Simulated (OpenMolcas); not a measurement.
# CH (SMILES [CH]) at 3 levels

Aim: a comparison of 3 runs (UM06-2X/6-31G**, UPBE/6-31G**, ROMP2/6-31G**) of CH. 

The results are computed with OpenMolcas 26.06.

**What is known from experiment.**

**Q: What was measured, and how?**

A: Both sources treat gas-phase CH. One fits rovibronic lines from laboratory and stellar spectra together [1]. The other records the C²Σ⁺–X²Π bands by pulsed cavity ring-down spectroscopy in a supersonic acetylene/argon slit-jet plasma, and fits them jointly with earlier lines [2]. Uncertainties on the fitted constants are one standard deviation. Values are for ¹²CH unless ¹³CH is named.

**Q: How long is the bond?**

A: In the X²Π ground state the equilibrium length is 1.1198 Å [1]. It is 1.1037 Å in A²Δ and 1.1637 Å in B²Σ⁻ [1]; the last appears to rest on two fitted levels, v = 0 and 1.

For C²Σ⁺ the sources disagree: 1.12777 Å [1] against 1.115798 ± 0.000017 Å [2]. The second is consistent with the equilibrium rotational constant of 14.5634 ± 0.0004 cm⁻¹ [2]. The first is the length that follows from the v = 0 constant, so it appears to be an r₀ value listed as r_e, and the shorter length is the one to compare with a computed minimum.

**Q: What are the rotational constants of the individual levels?**

A: For v = 0 they are 14.19225 ± 0.00006 cm⁻¹ in X²Π, 14.57906 ± 0.00006 cm⁻¹ in A²Δ and 12.6403 ± 0.0002 cm⁻¹ in B²Σ⁻ [1]. Ground-state ¹³CH has 14.1084 ± 0.0001 cm⁻¹ [1].

For C²Σ⁺, v = 0, the two fits give 14.25572 ± 0.00009 cm⁻¹ [1] and 14.25556 ± 0.00004 cm⁻¹ [2], the latter from a larger set of lines. The constant falls to 13.5144 ± 0.0003 cm⁻¹ in v = 1 and 12.6058 ± 0.0004 cm⁻¹ in v = 2 [2].

**Q: What are the vibrational frequencies?**

A: The ground-state fundamental lies at 2732.979 ± 0.001 cm⁻¹, and at 2725.167 ± 0.002 cm⁻¹ in ¹³CH [1]. The harmonic frequency of the ground state is 2860.92 cm⁻¹ [1]. Anharmonicity thus lowers the fundamental by 128 cm⁻¹, and a harmonic calculation is to be set against the higher figure.

The harmonic frequency is 2923.38 cm⁻¹ in A²Δ [1]. In C²Σ⁺ it is 2853.17 cm⁻¹ [1] or 2853.42 ± 0.03 cm⁻¹ [2].

**Q: What are the electronic and dissociation energies?**

A: Measured between potential minima, A²Δ lies 23148.74 cm⁻¹ above the ground state [1]. C²Σ⁺ lies 31809.64 cm⁻¹ [1] or 31809.54 ± 0.01 cm⁻¹ [2] above it. The C–X origin between the v = 0 levels is at 31791.6484 ± 0.0006 cm⁻¹ [2].

The spin-orbit constant for v = 0 is 28.143 ± 0.008 cm⁻¹ in ground-state ¹³CH and −1.102 ± 0.001 cm⁻¹ in A²Δ of ¹²CH [1].

The ground-state well depth D_e is 29374 ± 10 cm⁻¹, quoted from earlier work [1]. The dissociation energy from the lowest level, D₀, is given as 27960 ± 10 cm⁻¹ [1]. The two differ by the zero-point energy and do not appear to be independent determinations.

Sources

[1] "CH in stellar atmospheres: an extensive linelist" (2014, arXiv:1410.4005)
[2] "Cavity Ring-down UV spectroscopy of the C$^2\Sigma^+$-X$^2\Pi$ electronic transition of CH" (2019, arXiv:1905.00251)

This is context; the session makes no direct comparison.

### Step 1. The structure to begin with

The species is CH (2 atoms), meant as a doublet with charge 0. As SMILES, `[CH]`. The C1–H2 distance was set to 1.671 Å, away from the relaxed value.

### Step 2. The energy at UM06-2X/6-31G(d,p) (spherical functions) (run 1)

The input, geom.xyz:

```xyz
2

C      0.000000     0.000000    -0.557160
H      0.000000     0.000000     1.114340
```

The input, run.input:

```
* CH Kohn-Sham DFT

&GATEWAY
 BasLib=$CurrDir
 Coord=geom.xyz
 Basis=6-31Gss
 Group=NoSym

&SEWARD
 GridInput
 Grid=UltraFine
 End of Grid

&SCF
 UHF
 Spin=2
 KSDFT=M062X
 Thresholds=1e-10 1e-07 1e-07 1e-05
 PrOrbitals=1 1
```

The basis set 6-31G** is read from a file made from the Basis Set Exchange's data (not shown).

Run with:

```sh
export MOLCAS_MEM=1860
pymolcas run.input > run.log
```

The program printed:

```text
--- Start Module: gateway ---
[...]
--- Stop Module: gateway /rc=_RC_ALL_IS_WELL_ ---
--- Start Module: seward ---
[...]
      Basis functions           19
--- Stop Module: seward /rc=_RC_ALL_IS_WELL_ ---
--- Start Module: scf ---
[...]
       Convergence after  46 Iterations
[...]
::    Total KS-DFT energy                             -38.3918652559
[...]
      Total spin, S                                     0.5148481470
[...]
      Total electronic charge=    7.000000
      Total            charge=   -0.000000
[...]
      Dipole Moment (debye):
      Origin of the operator (angstrom)=    0.0000    0.0000   -0.4277
                   X=  4.4004E-13               Y=  3.7101E-13               Z=  2.1612E-01           Total=  2.1612E-01
      Quadrupole Moment (debye*angstrom):
[...]
--- Stop Module: scf /rc=_RC_ALL_IS_WELL_ ---
[...]
```

It took 14 s on 1 thread of Arm Neoverse V1, shared host; peak memory 0.37 GiB.

### Step 3. The energy at UPBE/6-31G(d,p) (spherical functions) (run 2)

geom.xyz is that of step 2.

The input, run.inp:

```
* CH Kohn-Sham DFT

&GATEWAY
 BasLib=$CurrDir
 Coord=geom.xyz
 Basis=6-31Gss
 Group=NoSym

&SEWARD
 GridInput
 Grid=UltraFine
 End of Grid

&SCF
 UHF
 Spin=2
 KSDFT=PBE
 Thresholds=1e-10 1e-07 1e-07 1e-05
 PrOrbitals=1 1
```

The basis set 6-31G** is read from a file made from the Basis Set Exchange's data (not shown).

Run with:

```sh
export MOLCAS_MEM=1860
pymolcas run.inp > run.log
```

The program printed:

```text
--- Start Module: gateway ---
[...]
--- Stop Module: gateway /rc=_RC_ALL_IS_WELL_ ---
--- Start Module: seward ---
[...]
      Basis functions           19
--- Stop Module: seward /rc=_RC_ALL_IS_WELL_ ---
--- Start Module: scf ---
[...]
       Convergence after  12 Iterations
[...]
::    Total KS-DFT energy                             -38.3591638427
[...]
      Total spin, S                                     0.5030883608
[...]
      Total electronic charge=    7.000000
      Total            charge=   -0.000000
[...]
      Dipole Moment (debye):
      Origin of the operator (angstrom)=    0.0000    0.0000   -0.4277
                   X=  9.8731E-16               Y=  1.4384E-17               Z=  2.1894E-01           Total=  2.1894E-01
      Quadrupole Moment (debye*angstrom):
[...]
--- Stop Module: scf /rc=_RC_ALL_IS_WELL_ ---
[...]
```

It took 3.9 s on 1 thread of Arm Neoverse V1, shared host; peak memory 0.37 GiB.

### Step 4. The energy at ROMP2/6-31G(d,p) (spherical functions) (run 3)

geom.xyz is that of step 3.

The input, run.inp:

```
>>> EXPORT MOLCAS_PRINT=2

&GATEWAY
 BASLIB=$CurrDir
 COORD=geom.xyz
 BASIS=6-31Gss
 GROUP=NoSym

&SEWARD

&SCF
 UHF
 SPIN=2
 THRESHOLDS=1e-10 1e-07 1e-07 1e-05
 PRORBITALS=1 1

&RASSCF
 FILEORB=$Project.UnaOrb
 SPIN=2
 NACTEL=1 0 0
 INACTIVE=3
 RAS2=1
 OUTORBITALS=Canonical
 ORBLISTING=Nothing

&CASPT2
 IPEA=0.0
 FROZEN=1
```

The basis set 6-31G** is read from a file made from the Basis Set Exchange's data (not shown).

Run with:

```sh
export MOLCAS_MEM=1860
pymolcas run.inp > run.log
```

The program printed:

```text
--- Start Module: gateway ---
[...]
--- Stop Module: gateway /rc=_RC_ALL_IS_WELL_ ---
[...]
      Basis functions           19
[...]
       Convergence after  30 Iterations
[...]
::    Total SCF energy                                -38.2008674456
[...]
      Total spin, S                                     0.6683921556
[...]
--- Start Module: rasscf ---
[...]
      Number of active orbitals                  1
[...]
      Spin quantum number                      0.5
[...]
      Active orbitals                            1
[...]
      Number of CSFs                             1
[...]
      Number of root(s) required                 1
[...]
      Convergence after  9 iterations
[...]
      printout of CI-coefficients larger than  0.05 for root  1
      energy=     -38.188335
      conf/sym  1     Coeff  Weight
             1  u   1.00000 1.00000
      Natural orbitals and occupation numbers for root  1
      sym 1:   1.000000
      ************************************************************************************************************************
      *                                                    Final results                                                     *
[...]
::    RASSCF root number  1 Total energy:    -38.18833503
[...]
      Total electronic charge=    7.000000
      Total            charge=   -0.000000
[...]
      Dipole Moment (debye):
      Origin of the operator (angstrom)=    0.0000    0.0000   -0.4277
                   X= -1.8884E-13               Y=  4.9953E-13               Z=  1.8943E-01           Total=  1.8943E-01
      Quadrupole Moment (debye*angstrom):
[...]
--- Stop Module: rasscf /rc=_RC_ALL_IS_WELL_ ---
--- Start Module: caspt2 ---
[...]
      E2 (Variational):          -0.0917770950
      Total energy:             -38.2801121260
[...]
      Reference weight:           0.95654
[...]
::    CASPT2 Root  1     Total energy:    -38.28011213
[...]
```

Run time: 2.8 s. Hardware: 1 thread of Arm Neoverse V1, shared host; peak memory 0.37 GiB.

### Step 5. The series

| run | level | integration grid | frozen core orbitals | energy (Eh) | dipole moment (D) | HOMO energy (eV) | LUMO energy (eV) | wall time |
| --- | --- | --- | --- | --- | --- | --- | --- | --- |
| 1 | UM06-2X/6-31G** (spherical functions) | UltraFine | – | -38.391865 | 0.22 | -8.64 | -2.47 | 14 s |
| 2 | UPBE/6-31G** (spherical functions) | UltraFine | – | -38.359164 | 0.22 | -5.77 | -5.22 | 3.9 s |
| 3 | ROMP2/6-31G** (spherical functions) | – | 1 | -38.280112 | – | – | – | 2.8 s |

### Step 6. Outcome

| quantity | value |
| --- | --- |
| run 3: total energy | -38.28011 Eh |

In words: Totals of different functionals can't be ranked against each other. All runs together took 21 s, the longest 14 s.
